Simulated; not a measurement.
Problem. Pd (fcc (Cu type), Fm-3m) is relaxed with plane-wave PAW LDA. What lattice parameters of the conventional cell result?

Solution. a = 3.839 Å.

Measured, for comparison: a (Å) 3.876 [static lattice; 0 K; as given in Daniel Mejia-Rodriguez, S. B. Trickey, Physical review. B. (2018), arXiv:1807.09216] against 3.839. The calculation is for a static lattice.

The LDA relaxation kept the symmetry of its start. No spin polarisation was allowed.

Potentials: the later of the program's two PAW sets.
